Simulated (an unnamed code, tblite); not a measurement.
**1T (CdI2-type) ZrS2, enthalpy of formation**

Reference value: -1.96 eV/atom (measured, 298 K, no zero-point or thermal correction, our sources range from -1.995 to -1.960; as tabulated in Zhang et al. (2018), doi:10.1038/s41524-018-0065-z).

```
level (code)           value (eV/atom)  difference (eV/atom)
---------------------  ---------------  --------------------
GFN1-xTB (tblite)       -1.687 ± 0.009                +0.273
LDA (unnamed code)                    -1.610                +0.350
PBE (unnamed code)                    -1.566                +0.394
PBEsol (unnamed code)                 -1.579                +0.381
PBE-D3(BJ) (unnamed code)             -1.595                +0.365
PBE-D4 (unnamed code)                 -1.617                +0.343
r²SCAN+rVV10 (unnamed code)           -1.801                +0.159
```

Leaving aside GFN1-xTB (doubt noted below): Closest of the ranked levels: r²SCAN+rVV10 (+0.159 eV/atom). Among them PBE (+0.394 eV/atom) misses by most. Of the ranked levels only r²SCAN+rVV10 lands within 0.3 eV/atom. All 6 ranked levels lie above the reference.

The measured value isn't corrected to a static lattice, so vibrations enter the comparison.  The ± on the GFN1-xTB value is the change against a smaller supercell of the metal Zr, not the method's full uncertainty. GFN1-xTB: the reference cells of both elements, Zr and S, lie far from the real ones at this level, so its formation enthalpy, and its seeming closeness to the measured value, can't be trusted. GFN1-xTB: the cell has another shape than the first-principles one, perhaps another minimum in the same group. GFN1-xTB: the method was fitted mainly to molecules. GFN1-xTB: the run uses a supercell at the zone centre in place of a k mesh. LDA: LDA has no dispersion term either, though it tends to give short spacings of layers, chains or molecules. PBE, PBEsol: the cell comes from a level without a dispersion term, which matters for the spacing of layers, chains or molecules. Each level is taken at its own relaxed cell. The unnamed code's density-functional and Hartree–Fock values are scalar-relativistic unless marked +SOC, with PAW data made under PBE.

Differences are worked out from the printed values.

The unnamed code is a first-principles code.
